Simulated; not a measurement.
# SiH₂O (singlet): SPW92, PBE, r2SCAN, PBE0, B3LYP over a scan of the distance Si1–O2, cc-pVTZ

Aim: run SiH₂O (singlet) with these functionals over a scan of the distance Si1–O2, and hold them against the top wave-function level at the same points.

Computed with an electronic-structure code, Gaussian basis. Level: cc-pVTZ, all electrons in the functionals.

Plan: SPW92, PBE, r2SCAN, PBE0, B3LYP, at 1.508 Å; 1.657 Å; 1.854 Å; 2.341 Å; 3.050 Å; 4.498 Å.

4 further runs of the same task are left out: 4 for a known fault of the program.

## 1. What is computed

The geometry derives from a PBE0/def2-TZVP stationary point (not a proven minimum). One bond is set to the value named and the two fragments are kept rigid.

4 atoms, charge 0, spin multiplicity 1.

Atoms are counted from 1 here; the program's logs count them from 0.

Bond lengths: Si1–O2 1.657 Å, Si1–H3 1.532 Å, O2–H4 0.961 Å. Angles: O2–Si1–H3 94.4°, Si1–O2–H4 114.2°.

No dispersion term is added. B3LYP takes the VWN-RPA correlation.

The geometry shown and the zero of energy belong to the point 1.657 Å. The yardstick, UCCSD(T), and other wave-function levels (R restricted, U unrestricted, valence and pair active spaces) come from earlier runs.

## 2. SPW92, 1.508 Å

in.yaml

```yaml
crystal:
  periodic: [false, false, false]
  atoms:
    - {symbol: Si, position_ang: [0.000000, -0.109237, 0.551822]}
    - {symbol: O, position_ang: [0.000000, 0.146113, -0.934402]}
    - {symbol: H, position_ang: [0.000000, 1.375904, 0.926331]}
    - {symbol: H, position_ang: [0.000000, -0.651406, -1.470336]}
basis:
  gaussian: {orbitals: cc-pVTZ}
magnetization: {spin_polarized: true, initial_magnetization: 0}
hamiltonian: {xc: {name: SPW92}}
```

Launch:

```console
dft run in.yaml --threads 1 --pin off --events-out ev --progress --plain --max-ram 8192MiB --backend cpu
```

What it wrote (excerpt; [...] marks lines left out):

```text
Functional definition: SPW92
  name "SPW92"
  cite "Dirac, Proc. Camb. Phil. Soc. 26, 376 (1930) doi:10.1017/S0305004100016108"
  cite "Slater, Phys. Rev. 81, 385 (1951) doi:10.1103/PhysRev.81.385"
  cite "Perdew & Wang, Phys. Rev. B 45, 13244 (1992) doi:10.1103/PhysRevB.45.13244"
[...]
562 factors; their error is unknown
[...]
mean field -9910.85241015 eV, -364.2171082560 hartree, gradient 3.6e-5 eV, S^2 0.000000; 0 other end points of the search recorded, 0 dependent functions left out
reference -9910.85243555 eV, -364.2171091896 hartree; 12, 12 occupied and 80, 80 virtual orbitals, 562 factors
Total energy: -9910.85243555 eV, -364.2171091896 hartree
```

Run time: 1 s. Hardware: 1 thread of AMD EPYC 7R13, shared host.

From the report: ⟨S²⟩ of the determinant 0.000 (pure singlet: 0.00).

## 3. SPW92, 1.657 Å

in.yaml

```yaml
crystal:
  periodic: [false, false, false]
  atoms:
    - {symbol: Si, position_ang: [0.000000, -0.118572, 0.606157]}
    - {symbol: O, position_ang: [0.000000, 0.162082, -1.027349]}
    - {symbol: H, position_ang: [0.000000, 1.366569, 0.980666]}
    - {symbol: H, position_ang: [0.000000, -0.635437, -1.563283]}
basis:
  gaussian: {orbitals: cc-pVTZ}
magnetization: {spin_polarized: true, initial_magnetization: 0}
hamiltonian: {xc: {name: SPW92}}
```

Launched as before.

What it wrote (excerpt; [...] marks lines left out):

```text
Functional definition: SPW92
  name "SPW92"
  cite "Dirac, Proc. Camb. Phil. Soc. 26, 376 (1930) doi:10.1017/S0305004100016108"
  cite "Slater, Phys. Rev. 81, 385 (1951) doi:10.1103/PhysRev.81.385"
  cite "Perdew & Wang, Phys. Rev. B 45, 13244 (1992) doi:10.1103/PhysRevB.45.13244"
[...]
562 factors; their error is unknown
[...]
mean field -9911.32337019 eV, -364.2344157181 hartree, gradient 4.7e-5 eV, S^2 0.000000; 1 other end points of the search recorded, 0 dependent functions left out
reference -9911.32339549 eV, -364.2344166481 hartree; 12, 12 occupied and 80, 80 virtual orbitals, 562 factors
Total energy: -9911.32339549 eV, -364.2344166481 hartree
```

Run time: 1.1 s. Hardware: 1 thread of AMD EPYC 7R13, shared host.

From the report: ⟨S²⟩ of the determinant 0.000 (pure singlet: 0.00).

## 4. SPW92, 1.854 Å

in.yaml

```yaml
crystal:
  periodic: [false, false, false]
  atoms:
    - {symbol: Si, position_ang: [0.000000, -0.130851, 0.677624]}
    - {symbol: O, position_ang: [0.000000, 0.183087, -1.149604]}
    - {symbol: H, position_ang: [0.000000, 1.354290, 1.052133]}
    - {symbol: H, position_ang: [0.000000, -0.614432, -1.685538]}
basis:
  gaussian: {orbitals: cc-pVTZ}
magnetization: {spin_polarized: true, initial_magnetization: 0}
hamiltonian: {xc: {name: SPW92}}
```

Launched as before.

What it wrote (excerpt; [...] marks lines left out):

```text
Functional definition: SPW92
  name "SPW92"
  cite "Dirac, Proc. Camb. Phil. Soc. 26, 376 (1930) doi:10.1017/S0305004100016108"
  cite "Slater, Phys. Rev. 81, 385 (1951) doi:10.1103/PhysRev.81.385"
  cite "Perdew & Wang, Phys. Rev. B 45, 13244 (1992) doi:10.1103/PhysRevB.45.13244"
[...]
562 factors; their error is unknown
[...]
mean field -9910.94780503 eV, -364.2206139530 hartree, gradient 5.4e-5 eV, S^2 0.000000; 1 other end points of the search recorded, 0 dependent functions left out
reference -9910.94783073 eV, -364.2206148975 hartree; 12, 12 occupied and 80, 80 virtual orbitals, 562 factors
Total energy: -9910.94783073 eV, -364.2206148975 hartree
```

Run time: 0.98 s. Hardware: 1 thread of AMD EPYC 7R13, shared host.

From the report: ⟨S²⟩ of the determinant 0.000 (pure singlet: 0.00).

From 1.657 Å: +36.2 kJ/mol.

## 5. SPW92, 2.341 Å

in.yaml

```yaml
crystal:
  periodic: [false, false, false]
  atoms:
    - {symbol: Si, position_ang: [0.000000, -0.161273, 0.854692]}
    - {symbol: O, position_ang: [0.000000, 0.235128, -1.452503]}
    - {symbol: H, position_ang: [0.000000, 1.323868, 1.229201]}
    - {symbol: H, position_ang: [0.000000, -0.562391, -1.988437]}
basis:
  gaussian: {orbitals: cc-pVTZ}
magnetization: {spin_polarized: true, initial_magnetization: 0}
hamiltonian: {xc: {name: SPW92}}
```

Same command.

What it wrote (excerpt; [...] marks lines left out):

```text
Functional definition: SPW92
  name "SPW92"
  cite "Dirac, Proc. Camb. Phil. Soc. 26, 376 (1930) doi:10.1017/S0305004100016108"
  cite "Slater, Phys. Rev. 81, 385 (1951) doi:10.1103/PhysRev.81.385"
  cite "Perdew & Wang, Phys. Rev. B 45, 13244 (1992) doi:10.1103/PhysRevB.45.13244"
[...]
562 factors; their error is unknown
[...]
mean field -9908.96096359 eV, -364.1475988768 hartree, gradient 3.0e-5 eV, S^2 0.000000; 4 other end points of the search recorded, 0 dependent functions left out
reference -9908.96099014 eV, -364.1475998525 hartree; 12, 12 occupied and 80, 80 virtual orbitals, 562 factors
Total energy: -9908.96099014 eV, -364.1475998525 hartree
```

Run time: 1.8 s. Hardware: 1 thread of AMD EPYC 7R13, shared host.

From the report: ⟨S²⟩ of the determinant 0.000 (pure singlet: 0.00).

From 1.657 Å: +227.9 kJ/mol.

## 6. SPW92, 3.050 Å

in.yaml

```yaml
crystal:
  periodic: [false, false, false]
  atoms:
    - {symbol: Si, position_ang: [0.000000, -0.205563, 1.112476]}
    - {symbol: O, position_ang: [0.000000, 0.310893, -1.893480]}
    - {symbol: H, position_ang: [0.000000, 1.279578, 1.486985]}
    - {symbol: H, position_ang: [0.000000, -0.486626, -2.429414]}
basis:
  gaussian: {orbitals: cc-pVTZ}
magnetization: {spin_polarized: true, initial_magnetization: 0}
hamiltonian: {xc: {name: SPW92}}
```

Same command.

What it wrote (excerpt; [...] marks lines left out):

```text
Functional definition: SPW92
  name "SPW92"
  cite "Dirac, Proc. Camb. Phil. Soc. 26, 376 (1930) doi:10.1017/S0305004100016108"
  cite "Slater, Phys. Rev. 81, 385 (1951) doi:10.1103/PhysRev.81.385"
  cite "Perdew & Wang, Phys. Rev. B 45, 13244 (1992) doi:10.1103/PhysRevB.45.13244"
[...]
562 factors; their error is unknown
[...]
mean field -9906.82491361 eV, -364.0691004879 hartree, gradient 2.8e-5 eV, S^2 0.156259; 15 other end points of the search recorded, 0 dependent functions left out
reference -9906.82494072 eV, -364.0691014845 hartree; 12, 12 occupied and 80, 80 virtual orbitals, 562 factors
Total energy: -9906.82494072 eV, -364.0691014845 hartree
```

Wall time 11 s (1 thread of AMD EPYC 7R13, shared host).

From the report: ⟨S²⟩ of the determinant 0.156 (pure singlet: 0.00).

From 1.657 Å: +434.0 kJ/mol.

## 7. SPW92, 4.498 Å

in.yaml

```yaml
crystal:
  periodic: [false, false, false]
  atoms:
    - {symbol: Si, position_ang: [0.000000, -0.296018, 1.638953]}
    - {symbol: O, position_ang: [0.000000, 0.465628, -2.794093]}
    - {symbol: H, position_ang: [0.000000, 1.189123, 2.013462]}
    - {symbol: H, position_ang: [0.000000, -0.331891, -3.330027]}
basis:
  gaussian: {orbitals: cc-pVTZ}
magnetization: {spin_polarized: true, initial_magnetization: 0}
hamiltonian: {xc: {name: SPW92}}
```

Launched as before.

What it wrote (excerpt; [...] marks lines left out):

```text
Functional definition: SPW92
  name "SPW92"
  cite "Dirac, Proc. Camb. Phil. Soc. 26, 376 (1930) doi:10.1017/S0305004100016108"
  cite "Slater, Phys. Rev. 81, 385 (1951) doi:10.1103/PhysRev.81.385"
  cite "Perdew & Wang, Phys. Rev. B 45, 13244 (1992) doi:10.1103/PhysRevB.45.13244"
[...]
562 factors; their error is unknown
[...]
mean field -9905.52458749 eV, -364.0213143847 hartree, gradient 6.0e-6 eV, S^2 0.709019; 18 other end points of the search recorded, 0 dependent functions left out
reference -9905.52461649 eV, -364.0213154504 hartree; 12, 12 occupied and 80, 80 virtual orbitals, 562 factors
Total energy: -9905.52461649 eV, -364.0213154504 hartree
```

Wall time 13 s (1 thread of AMD EPYC 7R13, shared host).

From the report: ⟨S²⟩ of the determinant 0.709 (pure singlet: 0.00). The determinant is far from a pure spin state, so its energy mixes those of several spin states (harmless only where they are near-degenerate, as at dissociation).

From 1.657 Å: +559.5 kJ/mol.

## 8. PBE, 1.508 Å

in.yaml

```yaml
crystal:
  periodic: [false, false, false]
  atoms:
    - {symbol: Si, position_ang: [0.000000, -0.109237, 0.551822]}
    - {symbol: O, position_ang: [0.000000, 0.146113, -0.934402]}
    - {symbol: H, position_ang: [0.000000, 1.375904, 0.926331]}
    - {symbol: H, position_ang: [0.000000, -0.651406, -1.470336]}
basis:
  gaussian: {orbitals: cc-pVTZ}
magnetization: {spin_polarized: true, initial_magnetization: 0}
hamiltonian: {xc: {name: PBE}}
output: {orbitals: {seedname: orbitals}}
```

Same command.

What it wrote (excerpt; [...] marks lines left out):

```text
Functional definition: PBE
  name "PBE"
  cite "Perdew, Burke & Ernzerhof, Phys. Rev. Lett. 77, 3865 (1996) doi:10.1103/PhysRevLett.77.3865"
  parent pbe
[...]
562 factors; their error is unknown
[...]
mean field -9951.01899646 eV, -365.6932030770 hartree, gradient 3.2e-5 eV, S^2 0.000000; 1 other end points of the search recorded, 0 dependent functions left out
reference -9951.01902325 eV, -365.6932040616 hartree; 12, 12 occupied and 80, 80 virtual orbitals, 562 factors
Total energy: -9951.01902325 eV, -365.6932040616 hartree
```

Wall time 1.7 s (1 thread of AMD EPYC 7R13, shared host).

From the report: ⟨S²⟩ of the determinant 0.000 (pure singlet: 0.00).

## 9. PBE, 1.657 Å

in.yaml

```yaml
crystal:
  periodic: [false, false, false]
  atoms:
    - {symbol: Si, position_ang: [0.000000, -0.118572, 0.606157]}
    - {symbol: O, position_ang: [0.000000, 0.162082, -1.027349]}
    - {symbol: H, position_ang: [0.000000, 1.366569, 0.980666]}
    - {symbol: H, position_ang: [0.000000, -0.635437, -1.563283]}
basis:
  gaussian: {orbitals: cc-pVTZ}
magnetization: {spin_polarized: true, initial_magnetization: 0}
hamiltonian: {xc: {name: PBE}}
output: {orbitals: {seedname: orbitals}}
```

The command is unchanged.

What it wrote (excerpt; [...] marks lines left out):

```text
Functional definition: PBE
  name "PBE"
  cite "Perdew, Burke & Ernzerhof, Phys. Rev. Lett. 77, 3865 (1996) doi:10.1103/PhysRevLett.77.3865"
  parent pbe
[...]
562 factors; their error is unknown
[...]
mean field -9951.58981250 eV, -365.7141801797 hartree, gradient 5.7e-5 eV, S^2 0.000000; 1 other end points of the search recorded, 0 dependent functions left out
reference -9951.58983933 eV, -365.7141811655 hartree; 12, 12 occupied and 80, 80 virtual orbitals, 562 factors
Total energy: -9951.58983933 eV, -365.7141811655 hartree
```

Run time: 2.9 s. Hardware: 1 thread of AMD EPYC 7R13, shared host.

From the report: ⟨S²⟩ of the determinant 0.000 (pure singlet: 0.00).

## 10. PBE, 1.854 Å

in.yaml

```yaml
crystal:
  periodic: [false, false, false]
  atoms:
    - {symbol: Si, position_ang: [0.000000, -0.130851, 0.677624]}
    - {symbol: O, position_ang: [0.000000, 0.183087, -1.149604]}
    - {symbol: H, position_ang: [0.000000, 1.354290, 1.052133]}
    - {symbol: H, position_ang: [0.000000, -0.614432, -1.685538]}
basis:
  gaussian: {orbitals: cc-pVTZ}
magnetization: {spin_polarized: true, initial_magnetization: 0}
hamiltonian: {xc: {name: PBE}}
output: {orbitals: {seedname: orbitals}}
```

The command is unchanged.

What it wrote (excerpt; [...] marks lines left out):

```text
Functional definition: PBE
  name "PBE"
  cite "Perdew, Burke & Ernzerhof, Phys. Rev. Lett. 77, 3865 (1996) doi:10.1103/PhysRevLett.77.3865"
  parent pbe
[...]
562 factors; their error is unknown
[...]
mean field -9951.31604253 eV, -365.7041193185 hartree, gradient 5.2e-5 eV, S^2 0.000000; 1 other end points of the search recorded, 0 dependent functions left out
reference -9951.31606984 eV, -365.7041203223 hartree; 12, 12 occupied and 80, 80 virtual orbitals, 562 factors
Total energy: -9951.31606984 eV, -365.7041203223 hartree
```

Wall time 1.9 s (1 thread of AMD EPYC 7R13, shared host).

From the report: ⟨S²⟩ of the determinant 0.000 (pure singlet: 0.00).

From 1.657 Å: +26.4 kJ/mol.

## 11. PBE, 2.341 Å

in.yaml

```yaml
crystal:
  periodic: [false, false, false]
  atoms:
    - {symbol: Si, position_ang: [0.000000, -0.161273, 0.854692]}
    - {symbol: O, position_ang: [0.000000, 0.235128, -1.452503]}
    - {symbol: H, position_ang: [0.000000, 1.323868, 1.229201]}
    - {symbol: H, position_ang: [0.000000, -0.562391, -1.988437]}
basis:
  gaussian: {orbitals: cc-pVTZ}
magnetization: {spin_polarized: true, initial_magnetization: 0}
hamiltonian: {xc: {name: PBE}}
output: {orbitals: {seedname: orbitals}}
```

The command is unchanged.

What it wrote (excerpt; [...] marks lines left out):

```text
Functional definition: PBE
  name "PBE"
  cite "Perdew, Burke & Ernzerhof, Phys. Rev. Lett. 77, 3865 (1996) doi:10.1103/PhysRevLett.77.3865"
  parent pbe
[...]
562 factors; their error is unknown
[...]
mean field -9949.49489128 eV, -365.6371932446 hartree, gradient 3.3e-5 eV, S^2 0.000000; 2 other end points of the search recorded, 0 dependent functions left out
reference -9949.49491959 eV, -365.6371942849 hartree; 12, 12 occupied and 80, 80 virtual orbitals, 562 factors
Total energy: -9949.49491959 eV, -365.6371942849 hartree
```

Wall time 2.6 s (1 thread of AMD EPYC 7R13, shared host).

From the report: ⟨S²⟩ of the determinant 0.000 (pure singlet: 0.00).

From 1.657 Å: +202.1 kJ/mol.

## 12. PBE, 3.050 Å

in.yaml

```yaml
crystal:
  periodic: [false, false, false]
  atoms:
    - {symbol: Si, position_ang: [0.000000, -0.205563, 1.112476]}
    - {symbol: O, position_ang: [0.000000, 0.310893, -1.893480]}
    - {symbol: H, position_ang: [0.000000, 1.279578, 1.486985]}
    - {symbol: H, position_ang: [0.000000, -0.486626, -2.429414]}
basis:
  gaussian: {orbitals: cc-pVTZ}
magnetization: {spin_polarized: true, initial_magnetization: 0}
hamiltonian: {xc: {name: PBE}}
output: {orbitals: {seedname: orbitals}}
```

Same command.

What it wrote (excerpt; [...] marks lines left out):

```text
Functional definition: PBE
  name "PBE"
  cite "Perdew, Burke & Ernzerhof, Phys. Rev. Lett. 77, 3865 (1996) doi:10.1103/PhysRevLett.77.3865"
  parent pbe
[...]
562 factors; their error is unknown
[...]
mean field -9947.51804613 eV, -365.5645455252 hartree, gradient 2.1e-5 eV, S^2 0.275576; 16 other end points of the search recorded, 0 dependent functions left out
reference -9947.51807578 eV, -365.5645466150 hartree; 12, 12 occupied and 80, 80 virtual orbitals, 562 factors
Total energy: -9947.51807578 eV, -365.5645466150 hartree
```

Run time: 15 s. Hardware: 1 thread of AMD EPYC 7R13, shared host.

From the report: ⟨S²⟩ of the determinant 0.276 (pure singlet: 0.00).

From 1.657 Å: +392.9 kJ/mol.

## 13. PBE, 4.498 Å

in.yaml

```yaml
crystal:
  periodic: [false, false, false]
  atoms:
    - {symbol: Si, position_ang: [0.000000, -0.296018, 1.638953]}
    - {symbol: O, position_ang: [0.000000, 0.465628, -2.794093]}
    - {symbol: H, position_ang: [0.000000, 1.189123, 2.013462]}
    - {symbol: H, position_ang: [0.000000, -0.331891, -3.330027]}
basis:
  gaussian: {orbitals: cc-pVTZ}
magnetization: {spin_polarized: true, initial_magnetization: 0}
hamiltonian: {xc: {name: PBE}}
output: {orbitals: {seedname: orbitals}}
```

Same command.

What it wrote (excerpt; [...] marks lines left out):

```text
Functional definition: PBE
  name "PBE"
  cite "Perdew, Burke & Ernzerhof, Phys. Rev. Lett. 77, 3865 (1996) doi:10.1103/PhysRevLett.77.3865"
  parent pbe
[...]
562 factors; their error is unknown
[...]
mean field -9946.46465062 eV, -365.5258339544 hartree, gradient 5.0e-6 eV, S^2 0.809796; 17 other end points of the search recorded, 0 dependent functions left out
reference -9946.46468409 eV, -365.5258351843 hartree; 12, 12 occupied and 80, 80 virtual orbitals, 562 factors
Total energy: -9946.46468409 eV, -365.5258351843 hartree
```

Run time: 31 s. Hardware: 1 thread of AMD EPYC 7R13, shared host.

From the report: ⟨S²⟩ of the determinant 0.810 (pure singlet: 0.00). The determinant is far from a pure spin state, so its energy mixes those of several spin states (harmless only where they are near-degenerate, as at dissociation).

From 1.657 Å: +494.5 kJ/mol.

## 14. r2SCAN, 1.508 Å

in.yaml

```yaml
crystal:
  periodic: [false, false, false]
  atoms:
    - {symbol: Si, position_ang: [0.000000, -0.109237, 0.551822]}
    - {symbol: O, position_ang: [0.000000, 0.146113, -0.934402]}
    - {symbol: H, position_ang: [0.000000, 1.375904, 0.926331]}
    - {symbol: H, position_ang: [0.000000, -0.651406, -1.470336]}
basis:
  gaussian: {orbitals: cc-pVTZ}
magnetization: {spin_polarized: true, initial_magnetization: 0}
hamiltonian: {xc: {name: r2SCAN}}
output: {forces: true}
```

The command is unchanged.

What it wrote (excerpt; [...] marks lines left out):

```text
Functional definition: r2SCAN
  name "r2SCAN"
  cite "Furness, Kaplan, Ning, Perdew & Sun, J. Phys. Chem. Lett. 11, 8208 (2020) doi:10.1021/acs.jpclett.0c02405"
  cite "Furness, Kaplan, Ning, Perdew & Sun, J. Phys. Chem. Lett. 11, 9248 (2020) doi:10.1021/acs.jpclett.0c03077"
  parent r2scan
[...]
562 factors; their error is unknown
[...]
Total energy: -9955.52760858 eV, -365.8588915162 hartree
Atom 0 at     0.000000    -0.109237     0.551822 Å, force     0.000000    -0.961353     6.986654 eV/Å
Atom 1 at     0.000000     0.146113    -0.934402 Å, force    -0.000000     0.732723    -6.912641 eV/Å
Atom 2 at     0.000000     1.375904     0.926331 Å, force     0.000000     0.134291     0.244437 eV/Å
Atom 3 at     0.000000    -0.651406    -1.470336 Å, force     0.000000     0.094338    -0.318450 eV/Å
Dipole moment:    -0.000000    -0.200664    -0.314305 e Å
```

It took 3.9 s on 1 thread of AMD EPYC 7R13, shared host.

From the report: ⟨S²⟩ of the determinant 0.000 (pure singlet: 0.00).

## 15. r2SCAN, 1.657 Å

in.yaml

```yaml
crystal:
  periodic: [false, false, false]
  atoms:
    - {symbol: Si, position_ang: [0.000000, -0.118572, 0.606157]}
    - {symbol: O, position_ang: [0.000000, 0.162082, -1.027349]}
    - {symbol: H, position_ang: [0.000000, 1.366569, 0.980666]}
    - {symbol: H, position_ang: [0.000000, -0.635437, -1.563283]}
basis:
  gaussian: {orbitals: cc-pVTZ}
magnetization: {spin_polarized: true, initial_magnetization: 0}
hamiltonian: {xc: {name: r2SCAN}}
output: {forces: true}
```

The command is unchanged.

What it wrote (excerpt; [...] marks lines left out):

```text
Functional definition: r2SCAN
  name "r2SCAN"
  cite "Furness, Kaplan, Ning, Perdew & Sun, J. Phys. Chem. Lett. 11, 8208 (2020) doi:10.1021/acs.jpclett.0c02405"
  cite "Furness, Kaplan, Ning, Perdew & Sun, J. Phys. Chem. Lett. 11, 9248 (2020) doi:10.1021/acs.jpclett.0c03077"
  parent r2scan
[...]
562 factors; their error is unknown
[...]
Total energy: -9956.02435444 eV, -365.8771465901 hartree
Atom 0 at     0.000000    -0.118572     0.606157 Å, force    -0.000000    -0.124750     0.272832 eV/Å
Atom 1 at     0.000000     0.162082    -1.027349 Å, force     0.000000     0.132662    -0.259378 eV/Å
Atom 2 at     0.000000     1.366569     0.980666 Å, force    -0.000000     0.060012     0.009476 eV/Å
Atom 3 at     0.000000    -0.635437    -1.563283 Å, force    -0.000000    -0.067925    -0.022930 eV/Å
Dipole moment:    -0.000000    -0.201747    -0.174810 e Å
```

Run time: 9 s. Hardware: 1 thread of AMD EPYC 7R13, shared host.

From the report: ⟨S²⟩ of the determinant 0.000 (pure singlet: 0.00).

## 16. r2SCAN, 1.854 Å

in.yaml

```yaml
crystal:
  periodic: [false, false, false]
  atoms:
    - {symbol: Si, position_ang: [0.000000, -0.130851, 0.677624]}
    - {symbol: O, position_ang: [0.000000, 0.183087, -1.149604]}
    - {symbol: H, position_ang: [0.000000, 1.354290, 1.052133]}
    - {symbol: H, position_ang: [0.000000, -0.614432, -1.685538]}
basis:
  gaussian: {orbitals: cc-pVTZ}
magnetization: {spin_polarized: true, initial_magnetization: 0}
hamiltonian: {xc: {name: r2SCAN}}
```

The command is unchanged.

What it wrote (excerpt; [...] marks lines left out):

```text
Functional definition: r2SCAN
  name "r2SCAN"
  cite "Furness, Kaplan, Ning, Perdew & Sun, J. Phys. Chem. Lett. 11, 8208 (2020) doi:10.1021/acs.jpclett.0c02405"
  cite "Furness, Kaplan, Ning, Perdew & Sun, J. Phys. Chem. Lett. 11, 9248 (2020) doi:10.1021/acs.jpclett.0c03077"
  parent r2scan
[...]
562 factors; their error is unknown
[...]
mean field -9955.65942488 eV, -365.8637356760 hartree, gradient 2.4e-5 eV, S^2 0.000000; 1 other end points of the search recorded, 0 dependent functions left out
reference -9955.65943473 eV, -365.8637360381 hartree; 12, 12 occupied and 80, 80 virtual orbitals, 562 factors
Total energy: -9955.65943473 eV, -365.8637360381 hartree
```

Wall time 10 s (1 thread of AMD EPYC 7R13, shared host).

From the report: ⟨S²⟩ of the determinant 0.000 (pure singlet: 0.00).

From 1.657 Å: +35.2 kJ/mol.

(Part 1 of 3 ends here.)
